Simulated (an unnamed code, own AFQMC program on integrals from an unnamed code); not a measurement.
# AlCCl (triplet): AFQMC on the coupled-cluster ladder at angle Al1–C2–Cl3 = 136.4°, cc-pVDZ, part 2 of 2

unnamed code, Gaussian basis, and an in-house AFQMC program on its integrals; all values are calculated; cc-pVDZ, frozen cores.

### 9 CCSDT(Q) on UHF

in.yaml reads:

```yaml
crystal:
  periodic: [false, false, false]
  atoms:
    - {symbol: Al, position_ang: [0.169548, 0.000000, 1.879008]}
    - {symbol: C, position_ang: [-0.552807, 0.000000, 0.072991]}
    - {symbol: Cl, position_ang: [0.058244, 0.000000, -1.454748]}
basis:
  gaussian: {orbitals: cc-pVDZ}
magnetization: {spin_polarized: true, initial_magnetization: 2}
correlation: {method: ccsdt_q, electrons: outside_noble_gas}
```

Command:

```console
> dft run in.yaml --threads 1 --pin off --events-out ev --progress --plain --max-ram 1382MiB
```

Standard output, cut to the lines that bear on the results:

```text
Functional definition: HF
  name "HF"
  cite "Fock, Z. Phys. 61, 126 (1930) doi:10.1007/BF01340294"
  parent pbe
[...]
955 factors; integrals over basis functions are off by at most 1.4e-7 eV
[...]
mean field -20114.56146610 eV, -739.1964997398 hartree, gradient 1.5e-6 eV, S^2 2.217425; 13 other end points of the search recorded, 0 dependent functions left out
determinant -20114.56146610 eV, -739.1964997398 hartree, with singles and doubles -20122.70191045 eV, -739.4956555516 hartree
determinant -20112.19853512 eV, -739.1096636280 hartree, with singles and doubles -20120.48050951 eV, -739.4140205729 hartree
determinant -20112.07039068 eV, -739.1049544065 hartree, with singles and doubles -20120.17753778 eV, -739.4028865673 hartree
determinant -20111.85976015 eV, -739.0972138774 hartree, with singles and doubles -20119.45214593 eV, -739.3762289083 hartree
determinant -20111.80999565 eV, -739.0953850658 hartree, with singles and doubles -20120.55360009 eV, -739.4167066021 hartree
determinant -20111.52538929 eV, -739.0849259749 hartree, with singles and doubles -20119.70664605 eV, -739.3855816152 hartree
determinant -20111.21641446 eV, -739.0735713595 hartree, with singles and doubles -20119.47319527 eV, -739.3770024575 hartree
11 core orbitals not correlated: weight in the atoms' cores, before any rotation towards them, 1.000 or more for the frozen orbitals, at most 0.000 for the correlated occupied ones
reference -20114.56146610 eV, -739.1964997398 hartree; 8, 6 occupied and 31, 33 virtual orbitals, 955 factors
second order -7.01498918 eV of doubles, -0.00000000 eV of singles
cycle   1  -7.62843109 eV  change   -6.1e-1 eV  update   1.1e-1
[...]
cycle  25  -8.45196287 eV  change    4.2e-8 eV  update   1.5e-6
perturbative correction -0.02328157 eV, -0.0008555819 hartree
Total energy: -20123.03671054 eV, -739.5079592283 hartree
```

Run time: 24 s. Hardware: 1 thread of AMD EPYC 9R45 (Zen 5), shared host; peak memory 0.56 GiB.

From the report: ⟨S²⟩ of the determinant 2.217 (pure triplet: 2.00); correlation -8.4752 eV; T1 0.048; largest double amplitude 0.10.

### 10 Phaseless AFQMC, CISD trial on UHF

It reads the integrals that the CCSD(T) run on this determinant wrote.

Command:

```console
> afqmc ham --method phaseless --trial cisd --walkers 60 --populations 1 --least-time 40 --time-step 0.005 --steps-per-block 50 --equilibration-blocks 28 --max-blocks 300 --target-error 0.00045 --factor-cut 1e-05 --start spin_pure --seed 2456 --release-times 0.24,0.51,0.99,1.62,2.4 --release-step 0.03 --release-every 4 --taylor-order 6
```

Standard output:

```text
orbitals 39  electrons 8 6  factors 292 of 511
reference energy -739.19649651 Eh
CCSD correlation -0.29937627 Eh in 18 cycles, weight of the determinant in the CISD state 0.8002
energy of the start -739.478041 Eh
 block  time / (1/Eh)  mean weight  energy / Eh
     1     0.250  0.9987  -739.480320
     2     0.500  1.0000  -739.488285
     3     0.750  0.9986  -739.491577
     4     1.000  1.0000  -739.494146
     5     1.250  0.9988  -739.491282
     6     1.500  0.9990  -739.497034
     7     1.750  1.0010  -739.495390
     8     2.000  1.0003  -739.499849
     9     2.250  0.9964  -739.500777
    10     2.500  0.9997  -739.505938
    17     4.250  0.9986  -739.508559
    25     6.250  0.9990  -739.517597
    33     8.250  1.0019  -739.510106
    41    10.250  1.0018  -739.503566
    49    12.250  0.9971  -739.511037
    57    14.250  1.0004  -739.508115
    65    16.250  0.9996  -739.496904
    73    18.250  0.9987  -739.506928
    81    20.250  1.0013  -739.509524
    89    22.250  0.9969  -739.506475
    97    24.250  1.0000  -739.505011
   105    26.250  1.0003  -739.507535
   113    28.250  0.9978  -739.505322
   121    30.250  1.0015  -739.503231
   129    32.250  1.0005  -739.503089
   137    34.250  0.9998  -739.502051
   145    36.250  1.0028  -739.499017
   153    38.250  1.0010  -739.521345
   161    40.250  1.0004  -739.500519
   169    42.250  1.0000  -739.505264
   177    44.250  0.9978  -739.494229
   185    46.250  1.0003  -739.510383
   193    48.250  0.9981  -739.509966
   201    50.250  1.0003  -739.507011
   209    52.250  0.9977  -739.507032
   217    54.250  1.0004  -739.508122
   225    56.250  1.0004  -739.497071
   233    58.250  1.0002  -739.506480
   241    60.250  1.0002  -739.500779
   249    62.250  1.0011  -739.512119
   257    64.250  0.9999  -739.505355
   265    66.250  0.9992  -739.515671
   273    68.250  0.9994  -739.504881
   281    70.250  0.9997  -739.508844
   289    72.250  0.9989  -739.505973
   297    74.250  0.9969  -739.499354
   305    76.250  0.9992  -739.518868
   313    78.250  1.0005  -739.513491
   321    80.250  1.0042  -739.516001
blocks merged  error / Eh  count
     1  0.000405  300
     2  0.000514  150
     4  0.000644  75
     8  0.000708  37
    16  0.000711  18
    32  0.000573  9
released: time / (1/Eh)  energy / Eh  error  mean overlap
  0.24  -739.507022  0.000761  0.9984
  0.51  -739.506679  0.000659  1.0166
  0.99  -739.507873  0.000792  1.0151
  1.62  -739.508939  0.000774  0.9955
  2.40  -739.508836  0.001323  0.9599
energy -739.507580 +/- 0.000711 Eh
```

Hardware: 1 thread of AMD EPYC 9R45 (Zen 5), shared host.

Energy -20123.0264 ± 0.0194 eV. Caveats: constraint bias not in the error; error above the target.

### 11 Phaseless AFQMC, single-determinant trial on UHF

It reads the integrals that the CCSD(T) run on this determinant wrote.

Command:

```console
> afqmc ham --method phaseless --trial hf --walkers 120 --populations 1 --least-time 40 --time-step 0.005 --steps-per-block 20 --equilibration-blocks 112 --max-blocks 600 --target-error 0.00135 --factor-cut 1e-05 --start spin_pure --seed 777 --taylor-order 6
```

Standard output:

```text
orbitals 39  electrons 8 6  factors 292 of 511
reference energy -739.19649651 Eh
CCSD correlation -0.29937627 Eh in 18 cycles, weight of the determinant in the CISD state 0.8002
energy of the start -739.199707 Eh
 block  time / (1/Eh)  mean weight  energy / Eh
     1     0.100  1.0003  -739.256552
     2     0.200  1.0014  -739.302515
     3     0.300  1.0020  -739.348275
     4     0.400  1.0022  -739.370768
     5     0.500  1.0023  -739.390322
     6     0.600  1.0013  -739.400456
     7     0.700  1.0017  -739.406595
     8     0.800  1.0003  -739.432343
     9     0.900  1.0004  -739.431679
    10     1.000  1.0014  -739.452966
    18     1.800  1.0007  -739.467298
    35     3.500  0.9992  -739.484691
    52     5.200  1.0006  -739.499536
    69     6.900  1.0016  -739.512133
    86     8.600  1.0015  -739.518663
   103    10.300  1.0003  -739.515767
   120    12.000  0.9998  -739.494098
   137    13.700  1.0022  -739.524375
   154    15.400  1.0002  -739.523667
   171    17.100  1.0003  -739.500660
   188    18.800  1.0013  -739.486128
   205    20.500  1.0006  -739.527382
   222    22.200  0.9990  -739.536881
   239    23.900  1.0007  -739.538797
   256    25.600  1.0004  -739.507192
   273    27.300  0.9992  -739.524516
   290    29.000  1.0021  -739.512755
   307    30.700  1.0009  -739.492543
   324    32.400  0.9978  -739.512546
   341    34.100  0.9979  -739.487381
   358    35.800  1.0016  -739.505512
   375    37.500  0.9982  -739.488437
   392    39.200  1.0009  -739.480801
   409    40.900  1.0012  -739.581872
   426    42.600  0.9959  -739.525325
   443    44.300  0.9985  -739.524345
   460    46.000  1.0010  -739.507218
   477    47.700  1.0009  -739.481181
   494    49.400  1.0012  -739.495976
   511    51.100  0.9998  -739.497419
   528    52.800  0.9991  -739.509030
   545    54.500  0.9994  -739.501604
   562    56.200  1.0014  -739.490714
   579    57.900  1.0001  -739.505593
   596    59.600  0.9982  -739.493786
   613    61.300  0.9990  -739.508639
   630    63.000  1.0002  -739.498854
   647    64.700  0.9993  -739.497521
   664    66.400  1.0016  -739.509689
   681    68.100  1.0005  -739.488947
   698    69.800  1.0020  -739.503077
blocks merged  error / Eh  count
     1  0.001054  600
     2  0.001423  300
     4  0.001897  150
     8  0.002427  75
    16  0.003041  37
    32  0.003247  18
    64  0.003264  9
energy -739.509383 +/- 0.003247 Eh
```

Hardware: 1 thread of AMD EPYC 9R45 (Zen 5), shared host.

Energy -20123.0754 ± 0.0884 eV. Caveats: constraint bias not in the error; error above the target.

### 12 Free-projection AFQMC, CISD trial on UHF

It reads the integrals that the CCSD(T) run on this determinant wrote.

Command:

```console
> afqmc ham --method free --trial cisd --walkers 60 --time-step 0.03 --max-blocks 80 --target-error 0.00045 --factor-cut 1e-05 --seed 790 --times 0,0.21,0.42,0.81,1.2,1.8,2.4,3 --taylor-order 8
```

Standard output:

```text
orbitals 39  electrons 8 6  factors 292 of 511
reference energy -739.19649651 Eh
CCSD correlation -0.29937627 Eh in 18 cycles, weight of the determinant in the CISD state 0.8002
repeat  energy at the last time / Eh  error
    10  -739.507963  0.002493
    20  -739.508223  0.001878
    30  -739.506803  0.001532
    40  -739.506939  0.001324
    50  -739.506698  0.001266
    60  -739.506946  0.001178
    70  -739.506655  0.001045
    80  -739.506162  0.001006
time / (1/Eh)  energy / Eh  error  mean overlap
  0.00  -739.495640  0.000325  1.2505
  0.21  -739.499415  0.000396  1.2651
  0.42  -739.502226  0.000474  1.2709
  0.81  -739.504856  0.000528  1.2765
  1.20  -739.505351  0.000564  1.3050
  1.80  -739.506982  0.000696  1.3105
  2.40  -739.508061  0.000908  1.2885
  3.00  -739.506162  0.001006  1.2991
energy -739.506162 +/- 0.001006 Eh
```

Hardware: 1 thread of AMD EPYC 9R45 (Zen 5), shared host.

Energy -20122.9878 ± 0.0274 eV. Caveats: remainder of the start not in the error; start is not spin pure; error above the target.

### 13 All levels side by side

On the UHF determinant, counted from CCSDT(Q) (a yardstick, not exact):

```tsv
level	energy (eV)	from CCSDT(Q) (kJ/mol)	statistical error (kJ/mol)
HF	-20114.5614	+817.7	
MP2	-20121.5763	+140.9	
CCSD	-20122.7078	+31.7	
CCSD(T)	-20122.9679	+6.6	
CCSDT(Q)	-20123.0367	0.0	
Phaseless AFQMC, CISD trial, step 0.005, 60 walkers	-20123.0264	+1.0	1.9
Phaseless AFQMC, single-determinant trial, step 0.005, 120 walkers	-20123.0754	-3.7	8.5
Free-projection AFQMC, CISD trial, step 0.03, 60 walkers	-20122.9878	+4.7	2.6
```

The functionals' totals stand on their own zeros and serve differences with other points: PBE -20142.940 eV; r2SCAN -20150.868 eV; PBE0 -20144.570 eV; B3LYP -20153.966 eV; wB97M-V -20151.725 eV; B2PLYP -20144.698 eV.

### 14 What came out

What follows sums up all 2 parts.

| quantity | value |
| --- | --- |
| CCSD(T) on UHF from CCSDT(Q) | +6.6 kJ/mol |
| Phaseless AFQMC, CISD trial on UHF from CCSDT(Q) | +1.0 ± 1.9 kJ/mol |
| Phaseless AFQMC, single-determinant trial on UHF from CCSDT(Q) | -3.7 ± 8.5 kJ/mol |
| Free-projection AFQMC, CISD trial on UHF from CCSDT(Q) | +4.7 ± 2.6 kJ/mol |

**Reading.** On UHF the phaseless walk with the CISD trial lies +1.0 kJ/mol from CCSDT(Q), within three error bars. Free projection has no constraint; at the last time it gives +4.7 ± 2.6 kJ/mol, and from a start that isn't spin pure other spins can mix in. Error bars are statistical and leave out the constraint, the time step and what remains of the start.
